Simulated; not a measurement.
# AlBH (doublet): one geometry, many settings at a displaced geometry (v2)

What do other methods and options give for AlBH (doublet) at this geometry, and how long do they take?

Program: an electronic-structure code, Gaussian basis. Level of theory: the settings change from run to run. These are calculated values, not measurements.

24 further runs of the same task are left out: 2 for a known fault of the program, 8 that didn't finish, 14 set aside as unsound or not needed. Runs told in other sessions of the task aren't counted.

**1. The geometry**

The geometry is a PBE0/def2-TZVP stationary point (not a proven minimum) with its atoms shifted at random (size 0.100 Å).

3 atoms, charge 0, spin multiplicity 2.

Atoms are counted from 1 here; the program's logs count them from 0.

Bond lengths: B1–Al2 2.115 Å, B1–H3 1.199 Å. Angles: Al2–B1–H3 165.9°.

**2. MP2 on UHF/STO-3G**

File in.yaml:

```yaml
crystal:
  periodic: [false, false, false]
  atoms:
    - {symbol: B, position_ang: [0.084376, -0.086757, 0.309334]}
    - {symbol: Al, position_ang: [-0.080498, -0.019752, -1.798447]}
    - {symbol: H, position_ang: [-0.003878, 0.106508, 1.489113]}
basis:
  gaussian: {orbitals: STO-3G}
magnetization: {spin_polarized: true, initial_magnetization: 1}
correlation: {method: mp2, electrons: outside_noble_gas}
output: {forces: true}
```

Started as:

```console
$ dft run in.yaml --threads 1 --pin off --events-out ev --progress --plain --max-ram 2393MiB
```

Output:

```text
Functional definition: HF
  name "HF"
  cite "Fock, Z. Phys. 61, 126 (1930) doi:10.1007/BF01340294"
  parent pbe
  exchange = exact_x
  correlation = 0
166 factors; integrals over basis functions are off by at most 1.5e-4 eV
mean field evaluation 1: about -7176.4501 eV, gradient 7.7e0 eV
mean field evaluation 2: about -7176.4599 eV, gradient 7.6e0 eV
mean field evaluation 4: about -7177.4819 eV, gradient 1.2e0 eV
mean field evaluation 8: about -7177.5298 eV, gradient 8.9e-3 eV
mean field evaluation 16: about -7177.5283 eV, gradient 8.0e-2 eV
mean field evaluation 32: about -7177.5292 eV, gradient 7.9e-2 eV
mean field -7177.52984753 eV, -263.7693567924 hartree, gradient 1.5e-6 eV, S^2 0.774403; 8 other end points of the search recorded, 0 dependent functions left out
6 core orbitals not correlated: weight in the atoms' cores, before any rotation towards them, 1.000 or more for the frozen orbitals, at most 0.000 for the correlated occupied ones
reference -7177.52984753 eV, -263.7693567924 hartree; 4, 3 occupied and 5, 6 virtual orbitals, 166 factors
second order -1.17038442 eV of doubles, -0.00000000 eV of singles
the calculation of the forces begins
Total energy: -7178.70023195 eV, -263.8123676266 hartree
Atom 0 at     0.084376    -0.086757     0.309334 Å, force     0.011759    -0.011845     0.046720 eV/Å
Atom 1 at    -0.080498    -0.019752    -1.798447 Å, force     0.005779     0.025542     0.482864 eV/Å
Atom 2 at    -0.003878     0.106508     1.489113 Å, force    -0.017539    -0.013697    -0.529584 eV/Å
Dipole moment:    -0.027899     0.010208    -0.373229 e Å
```

It took 0.21 s on 1 thread of Intel Xeon at 2.60GHz, shared host.

From the report: ⟨S²⟩ of the determinant 0.774 (pure doublet: 0.75).

**3. MP2 on ROHF/cc-pVDZ**

File in.yaml:

```yaml
crystal:
  periodic: [false, false, false]
  atoms:
    - {symbol: B, position_ang: [0.084376, -0.086757, 0.309334]}
    - {symbol: Al, position_ang: [-0.080498, -0.019752, -1.798447]}
    - {symbol: H, position_ang: [-0.003878, 0.106508, 1.489113]}
basis:
  gaussian: {orbitals: cc-pVDZ}
magnetization: {spin_polarized: false, initial_magnetization: 1}
correlation: {method: mp2, electrons: valence}
```

Launched as before.

Output:

```text
Functional definition: HF
  name "HF"
  cite "Fock, Z. Phys. 61, 126 (1930) doi:10.1007/BF01340294"
  parent pbe
  exchange = exact_x
  correlation = 0
359 factors; integrals over basis functions are off by at most 7.1e-4 eV
mean field evaluation 1: about -7266.4157 eV, gradient 8.5e0 eV
mean field evaluation 2: about -7266.4301 eV, gradient 8.5e0 eV
mean field evaluation 4: about -7267.1060 eV, gradient 7.4e-1 eV
mean field evaluation 8: about -7267.1211 eV, gradient 1.5e-1 eV
mean field evaluation 16: about -7267.1228 eV, gradient 1.2e-1 eV
mean field evaluation 32: about -7267.1337 eV, gradient 1.6e-3 eV
mean field evaluation 64: about -7267.1187 eV, gradient 4.9e-1 eV
mean field evaluation 96: about -7267.1284 eV, gradient 1.7e-2 eV
mean field evaluation 128: about -7267.1220 eV, gradient 1.1e-5 eV
mean field evaluation 160: about -7267.1337 eV, gradient 2.4e-9 eV
mean field -7267.13371800 eV, -267.0622382965 hartree, gradient 2.4e-9 eV, S^2 0.750000; 9 other end points of the search recorded, 0 dependent functions left out
mean field evaluation 192: about -7267.3377 eV, gradient 3.4e-1 eV
unrestricted determinant -7267.34418898 eV, -267.0699729622 hartree, S^2 1.2802
6 core orbitals not correlated: weight in the atoms' cores, before any rotation towards them, 1.000 or more for the frozen orbitals, at most 0.000 for the correlated occupied ones
reference -7267.13371800 eV, -267.0622382965 hartree; 4, 3 occupied and 27, 28 virtual orbitals, 359 factors
second order -2.79973392 eV of doubles, -0.04598135 eV of singles
Total energy: -7269.97943328 eV, -267.1668164040 hartree
```

Wall time 1.1 s (1 thread of Intel Xeon at 2.60GHz, shared host).

**4. CCSD on ROHF/cc-pVDZ**

Changes to in.yaml since step 3:

```diff
@@ -9,2 +9,2 @@
 magnetization: {spin_polarized: false, initial_magnetization: 1}
-correlation: {method: mp2, electrons: valence}
+correlation: {method: ccsd, electrons: valence}
```

Launched as before.

Output:

```text
Functional definition: HF
  name "HF"
  cite "Fock, Z. Phys. 61, 126 (1930) doi:10.1007/BF01340294"
  parent pbe
  exchange = exact_x
  correlation = 0
359 factors; integrals over basis functions are off by at most 7.1e-4 eV
mean field evaluation 1: about -7266.4157 eV, gradient 8.5e0 eV
mean field evaluation 2: about -7266.4301 eV, gradient 8.5e0 eV
mean field evaluation 4: about -7267.1060 eV, gradient 7.4e-1 eV
mean field evaluation 8: about -7267.1211 eV, gradient 1.5e-1 eV
mean field evaluation 16: about -7267.1228 eV, gradient 1.2e-1 eV
mean field evaluation 32: about -7267.1337 eV, gradient 1.6e-3 eV
mean field evaluation 64: about -7267.1220 eV, gradient 3.8e-6 eV
mean field evaluation 96: about -7267.1219 eV, gradient 5.6e-2 eV
mean field evaluation 128: about -7267.1322 eV, gradient 3.1e-1 eV
mean field evaluation 160: about -7267.1337 eV, gradient 2.4e-9 eV
mean field evaluation 192: about -7262.5681 eV, gradient 1.7e-1 eV
mean field evaluation 224: about -7267.1059 eV, gradient 8.9e-1 eV
mean field evaluation 256: about -7263.2445 eV, gradient 6.8e-1 eV
mean field evaluation 288: about -7262.5575 eV, gradient 2.4e0 eV
mean field evaluation 320: about -7267.1289 eV, gradient 3.5e-1 eV
mean field evaluation 352: about -7265.2750 eV, gradient 1.8e0 eV
mean field evaluation 384: about -7262.5631 eV, gradient 5.1e-1 eV
mean field evaluation 416: about -7262.4929 eV, gradient 1.0e1 eV
mean field evaluation 448: about -7262.8146 eV, gradient 2.1e0 eV
mean field evaluation 480: about -7265.3716 eV, gradient 3.5e-4 eV
mean field evaluation 512: about -7262.5561 eV, gradient 2.2e0 eV
mean field evaluation 544: about -7263.2449 eV, gradient 1.5e-1 eV
mean field -7267.13371800 eV, -267.0622382965 hartree, gradient 2.4e-9 eV, S^2 0.750000; 10 other end points of the search recorded, 0 dependent functions left out
mean field evaluation 576: about -7267.3262 eV, gradient 6.2e-1 eV
mean field evaluation 608: about -7266.4338 eV, gradient 6.6e0 eV
mean field evaluation 640: about -7267.3383 eV, gradient 4.8e-2 eV
mean field evaluation 672: about -7267.3348 eV, gradient 1.1e-1 eV
mean field evaluation 704: about -7267.1864 eV, gradient 4.4e-1 eV
mean field evaluation 736: about -7267.2021 eV, gradient 3.5e-1 eV
mean field evaluation 768: about -7267.3307 eV, gradient 1.7e-1 eV
mean field evaluation 800: about -7267.3442 eV, gradient 7.1e-3 eV
mean field evaluation 832: about -7267.3439 eV, gradient 2.2e-2 eV
mean field evaluation 864: about -7267.3440 eV, gradient 3.0e-2 eV
mean field evaluation 896: about -7267.3442 eV, gradient 2.0e-4 eV
mean field evaluation 928: about -7267.3221 eV, gradient 2.3e-1 eV
mean field evaluation 960: about -7266.2666 eV, gradient 1.2e0 eV
mean field evaluation 992: about -7266.3947 eV, gradient 2.9e-6 eV
mean field evaluation 1024: about -7267.1217 eV, gradient 1.4e-1 eV
determinant -7267.13371800 eV, -267.0622382965 hartree, with singles and doubles -7270.92775243 eV, -267.2016664901 hartree
determinant -7267.12195581 eV, -267.0618060440 hartree, with singles and doubles -7270.92411508 eV, -267.2015328197 hartree
determinant -7265.37161767 eV, -266.9974823036 hartree, with singles and doubles -7269.45319784 eV, -267.1474776082 hartree
determinant -7267.13371800 eV, -267.0622382965 hartree, with singles and doubles -7270.92869440 eV, -267.2017011066 hartree
determinant -7267.12195581 eV, -267.0618060440 hartree, with singles and doubles -7270.92438571 eV, -267.2015427653 hartree
unrestricted determinant -7267.34418898 eV, -267.0699729622 hartree, S^2 1.2802
6 core orbitals not correlated: weight in the atoms' cores, before any rotation towards them, 1.000 or more for the frozen orbitals, at most 0.000 for the correlated occupied ones
reference -7267.13371800 eV, -267.0622382965 hartree; 4, 3 occupied and 27, 28 virtual orbitals, 359 factors
second order -2.79973392 eV of doubles, -0.04598135 eV of singles
cycle   1  -3.79498082 eV  change   -4.4e-6 eV  update   5.9e-6
Total energy: -7270.92869882 eV, -267.2017012692 hartree
```

Wall time 4.5 s (1 thread of Intel Xeon at 2.60GHz, shared host).

From the report: correlation -3.7950 eV; T1 0.027; largest double amplitude 0.07.

**5. CCSDT on UHF/6-31G**

File in.yaml:

```yaml
crystal:
  periodic: [false, false, false]
  atoms:
    - {symbol: B, position_ang: [0.084376, -0.086757, 0.309334]}
    - {symbol: Al, position_ang: [-0.080498, -0.019752, -1.798447]}
    - {symbol: H, position_ang: [-0.003878, 0.106508, 1.489113]}
basis:
  gaussian: {orbitals: 6-31G}
magnetization: {spin_polarized: true, initial_magnetization: 1}
hamiltonian: {pseudopotentials: {relativity: none}}
correlation: {method: ccsdt, electrons: outside_noble_gas}
```

Launched as before.

Output:

```text
Functional definition: HF
  name "HF"
  cite "Fock, Z. Phys. 61, 126 (1930) doi:10.1007/BF01340294"
  parent pbe
  exchange = exact_x
  correlation = 0
491 factors; integrals over basis functions are off by at most 1.5e-7 eV
mean field evaluation 1: about -7265.5551 eV, gradient 5.6e0 eV
mean field evaluation 2: about -7265.5557 eV, gradient 5.6e0 eV
mean field evaluation 4: about -7266.1457 eV, gradient 8.1e-1 eV
mean field evaluation 8: about -7266.1943 eV, gradient 1.1e-1 eV
mean field evaluation 16: about -7266.2988 eV, gradient 6.6e-5 eV
mean field evaluation 32: about -7266.3057 eV, gradient 6.3e-2 eV
mean field evaluation 64: about -7266.1920 eV, gradient 3.8e-4 eV
mean field evaluation 96: about -7266.2179 eV, gradient 5.1e-1 eV
mean field evaluation 128: about -7266.3060 eV, gradient 3.6e-2 eV
mean field evaluation 160: about -7266.2331 eV, gradient 4.5e-4 eV
mean field evaluation 192: about -7266.3032 eV, gradient 9.1e-2 eV
mean field evaluation 224: about -7266.3048 eV, gradient 5.6e-2 eV
mean field evaluation 256: about -7266.2915 eV, gradient 1.2e-1 eV
mean field evaluation 288: about -7266.3002 eV, gradient 1.7e-1 eV
mean field evaluation 320: about -7266.2649 eV, gradient 7.2e-2 eV
mean field evaluation 352: about -7266.3062 eV, gradient 6.2e-2 eV
mean field evaluation 384: about -7264.5180 eV, gradient 3.3e-3 eV
mean field evaluation 416: about -7266.2072 eV, gradient 2.4e-1 eV
mean field evaluation 448: about -7266.3026 eV, gradient 2.2e-2 eV
mean field evaluation 480: about -7266.3066 eV, gradient 2.0e-3 eV
mean field evaluation 512: about -7265.5729 eV, gradient 1.9e-1 eV
mean field evaluation 544: about -7265.5657 eV, gradient 3.4e-1 eV
mean field evaluation 576: about -7265.1234 eV, gradient 5.2e-1 eV
mean field evaluation 608: about -7265.0686 eV, gradient 1.7e-1 eV
mean field evaluation 640: about -7265.5759 eV, gradient 1.5e0 eV
mean field evaluation 672: about -7265.5338 eV, gradient 1.4e0 eV
mean field evaluation 704: about -7266.3007 eV, gradient 1.8e-1 eV
mean field evaluation 736: about -7266.2502 eV, gradient 4.9e-2 eV
mean field evaluation 768: about -7265.1799 eV, gradient 9.4e-2 eV
mean field evaluation 800: about -7265.1654 eV, gradient 1.5e-1 eV
mean field evaluation 832: about -7264.7353 eV, gradient 5.7e-1 eV
mean field evaluation 864: about -7264.1563 eV, gradient 3.8e0 eV
mean field evaluation 896: about -7265.7713 eV, gradient 2.5e0 eV
mean field evaluation 928: about -7263.7250 eV, gradient 3.7e0 eV
mean field evaluation 960: about -7266.2330 eV, gradient 2.2e-2 eV
mean field evaluation 992: about -7265.2074 eV, gradient 1.9e-1 eV
mean field evaluation 1024: about -7265.1644 eV, gradient 2.7e-3 eV
mean field evaluation 1056: about -7264.5124 eV, gradient 1.4e-2 eV
mean field evaluation 1088: about -7263.1734 eV, gradient 8.4e-1 eV
mean field evaluation 1120: about -7264.5124 eV, gradient 9.8e-4 eV
mean field evaluation 1152: about -7266.2308 eV, gradient 9.8e-2 eV
mean field evaluation 1184: about -7265.2018 eV, gradient 1.8e-3 eV
mean field evaluation 1216: about -7265.1393 eV, gradient 1.9e-3 eV
mean field evaluation 1248: about -7265.1319 eV, gradient 1.8e0 eV
mean field evaluation 1280: about -7266.1920 eV, gradient 4.8e-6 eV
mean field evaluation 1312: about -7264.5190 eV, gradient 5.6e-4 eV
mean field -7266.30656066 eV, -267.0318408249 hartree, gradient 3.1e-8 eV, S^2 1.200557; 35 other end points of the search recorded, 0 dependent functions left out
determinant -7266.30656066 eV, -267.0318408249 hartree, with singles and doubles -7268.56117504 eV, -267.1146963749 hartree
determinant -7266.29878756 eV, -267.0315551687 hartree, with singles and doubles -7268.56356040 eV, -267.1147840353 hartree
determinant -7266.25048509 eV, -267.0297800856 hartree, with singles and doubles -7268.56072962 eV, -267.1146800060 hartree
determinant -7266.23307746 eV, -267.0291403668 hartree, with singles and doubles -7268.59466061 eV, -267.1159269472 hartree
determinant -7266.19198131 eV, -267.0276301113 hartree, with singles and doubles -7268.59558455 eV, -267.1159609011 hartree
determinant -7265.42094217 eV, -266.9992949457 hartree, with singles and doubles -7267.85574319 eV, -267.0887722327 hartree
determinant -7265.20822465 eV, -266.9914777207 hartree, with singles and doubles -7267.86884676 eV, -267.0892537800 hartree
determinant -7265.20687309 eV, -266.9914280518 hartree, with singles and doubles -7267.91427143 eV, -267.0909231057 hartree
determinant -7265.20184949 eV, -266.9912434381 hartree, with singles and doubles -7267.91621148 eV, -267.0909944012 hartree
determinant -7265.16454250 eV, -266.9898724313 hartree, with singles and doubles -7267.90083605 eV, -267.0904293649 hartree
determinant -7265.16440137 eV, -266.9898672452 hartree, with singles and doubles -7267.90404180 eV, -267.0905471738 hartree
determinant -7265.13932773 eV, -266.9889458059 hartree, with singles and doubles -7267.99171964 eV, -267.0937692752 hartree
determinant -7265.06135522 eV, -266.9860803689 hartree, with singles and doubles -7267.33589137 eV, -267.0696680308 hartree
determinant -7264.71856431 eV, -266.9734830353 hartree, with singles and doubles -7267.19553255 eV, -267.0645099390 hartree
determinant -7264.51903487 eV, -266.9661504635 hartree, with singles and doubles -7267.37707441 eV, -267.0711814795 hartree
determinant -7264.51239342 eV, -266.9659063949 hartree, with singles and doubles -7267.38411334 eV, -267.0714401554 hartree
determinant -7263.32647798 eV, -266.9223248064 hartree, with singles and doubles -7265.61386062 eV, -267.0063845677 hartree
determinant -7263.06967768 eV, -266.9128875694 hartree, with singles and doubles -7265.55695702 eV, -267.0042933993 hartree
determinant -7266.30656066 eV, -267.0318408249 hartree, with singles and doubles -7268.58843631 eV, -267.1156982081 hartree
determinant -7266.29878756 eV, -267.0315551687 hartree, with singles and doubles -7268.58983629 eV, -267.1157496565 hartree
determinant -7266.25048509 eV, -267.0297800856 hartree, with singles and doubles -7268.58884412 eV, -267.1157131948 hartree
determinant -7266.23307746 eV, -267.0291403668 hartree, with singles and doubles -7268.59526943 eV, -267.1159493206 hartree
determinant -7266.19198131 eV, -267.0276301113 hartree, with singles and doubles -7268.59652104 eV, -267.1159953167 hartree
6 core orbitals not correlated: weight in the atoms' cores, before any rotation towards them, 1.000 or more for the frozen orbitals, at most 0.000 for the correlated occupied ones
reference -7266.19198131 eV, -267.0276301113 hartree; 4, 3 occupied and 14, 15 virtual orbitals, 491 factors
second order -1.64577363 eV of doubles, -0.00000000 eV of singles
cycle   1  -2.09993475 eV  change   -4.5e-1 eV  update   7.9e-2
cycle   2  -2.43068791 eV  change   -3.3e-1 eV  update   4.2e-2
cycle   3  -2.45601988 eV  change   -2.5e-2 eV  update   1.7e-2
cycle   4  -2.46956297 eV  change   -1.4e-2 eV  update   1.1e-2
cycle   5  -2.47855142 eV  change   -9.0e-3 eV  update   7.6e-3
cycle   6  -2.48066687 eV  change   -2.1e-3 eV  update   4.9e-3
cycle   7  -2.48117582 eV  change   -5.1e-4 eV  update   3.2e-3
cycle   8  -2.48359823 eV  change   -2.4e-3 eV  update   1.8e-3
cycle   9  -2.48351314 eV  change    8.5e-5 eV  update   9.9e-4
cycle  10  -2.48340563 eV  change    1.1e-4 eV  update   6.0e-4
cycle  11  -2.48344493 eV  change   -3.9e-5 eV  update   4.2e-4
cycle  12  -2.48355899 eV  change   -1.1e-4 eV  update   2.6e-4
cycle  13  -2.48366446 eV  change   -1.1e-4 eV  update   1.6e-4
cycle  14  -2.48360580 eV  change    5.9e-5 eV  update   1.0e-4
cycle  15  -2.48352486 eV  change    8.1e-5 eV  update   7.4e-5
cycle  16  -2.48351618 eV  change    8.7e-6 eV  update   5.7e-5
cycle  17  -2.48354780 eV  change   -3.2e-5 eV  update   4.6e-5
cycle  18  -2.48356488 eV  change   -1.7e-5 eV  update   3.3e-5
cycle  19  -2.48356386 eV  change    1.0e-6 eV  update   2.8e-5
cycle  20  -2.48355710 eV  change    6.8e-6 eV  update   2.5e-5
cycle  21  -2.48355477 eV  change    2.3e-6 eV  update   2.4e-5
cycle  22  -2.48355453 eV  change    2.4e-7 eV  update   2.3e-5
cycle  23  -2.48355415 eV  change    3.8e-7 eV  update   2.3e-5
cycle  24  -2.48355001 eV  change    4.1e-6 eV  update   2.2e-5
cycle  25  -2.48354257 eV  change    7.4e-6 eV  update   2.1e-5
cycle  26  -2.48354745 eV  change   -4.9e-6 eV  update   1.8e-5
cycle  27  -2.48355791 eV  change   -1.0e-5 eV  update   1.4e-5
cycle  28  -2.48356262 eV  change   -4.7e-6 eV  update   9.6e-6
cycle  29  -2.48356010 eV  change    2.5e-6 eV  update   6.9e-6
cycle  30  -2.48355689 eV  change    3.2e-6 eV  update   4.8e-6
cycle  31  -2.48355524 eV  change    1.7e-6 eV  update   3.6e-6
cycle  32  -2.48355475 eV  change    4.9e-7 eV  update   2.5e-6
cycle  33  -2.48355462 eV  change    1.2e-7 eV  update   1.7e-6
cycle  34  -2.48355470 eV  change   -7.8e-8 eV  update   1.1e-6
cycle  35  -2.48355492 eV  change   -2.1e-7 eV  update   6.8e-7
Total energy: -7268.67553623 eV, -267.1188990711 hartree
```

Run time: 7.5 s. Hardware: 1 thread of Intel Xeon at 2.60GHz, shared host.

From the report: ⟨S²⟩ of the determinant 0.763 (pure doublet: 0.75); correlation -2.4836 eV; T1 0.036; largest double amplitude 0.13.

**6. NEVPT4(SD)(1,3)/cc-pVDZ**

File in.yaml:

```yaml
crystal:
  periodic: [false, false, false]
  atoms:
    - {symbol: B, position_ang: [0.084376, -0.086757, 0.309334]}
    - {symbol: Al, position_ang: [-0.080498, -0.019752, -1.798447]}
    - {symbol: H, position_ang: [-0.003878, 0.106508, 1.489113]}
basis:
  gaussian: {orbitals: cc-pVDZ}
magnetization: {spin_polarized: false, initial_magnetization: 1}
correlation: {method: fic_nevpt4_sd, electrons: valence, active_space: {window: {electrons: 1, orbitals: 3}}}
scf: {lower_state_search: off}
```

The command is unchanged.

Output:

```text
Functional definition: HF
  name "HF"
  cite "Fock, Z. Phys. 61, 126 (1930) doi:10.1007/BF01340294"
  parent pbe
  exchange = exact_x
  correlation = 0
these checks for a lower state are left out or cut short: stability, starts, cluster_reference, orbital_swaps, neighbouring_geometries, increment
359 factors; integrals over basis functions are off by at most 7.1e-4 eV
mean field evaluation 1: about -7266.4157 eV, gradient 8.5e0 eV
mean field evaluation 2: about -7266.4301 eV, gradient 8.5e0 eV
mean field evaluation 4: about -7267.1060 eV, gradient 7.4e-1 eV
mean field evaluation 8: about -7267.1211 eV, gradient 1.5e-1 eV
mean field evaluation 16: about -7267.1220 eV, gradient 1.6e-6 eV
mean field -7267.12195581 eV, -267.0618060440 hartree, gradient 1.6e-6 eV, S^2 0.750000; 0 other end points of the search recorded, 0 dependent functions left out
reference -7267.12195581 eV, -267.0618060440 hartree; 10, 9 occupied and 27, 28 virtual orbitals, 359 factors
state -7267.13371800 eV, -267.0622382965 hartree
state -7267.13371800 eV, -267.0622382965 hartree; corrected -7270.90229517 eV, -267.2007309529 hartree
WARN: 2 active orbitals are nearly empty or full. The corrections depend on them more than the energy does, and are more stable in an active space without them
Total energy: -7270.90229517 eV, -267.2007309529 hartree
Checks for a lower state left out: stability, starts, cluster_reference, orbital_swaps, neighbouring_geometries, increment
```

Wall time 1.1 s (1 thread of Intel Xeon at 2.60GHz, shared host).

From the report: 1 determinant; active occupations 1.00, 0.00, 0.00. The report marks this result as in doubt.

[end of part 1 of 2]
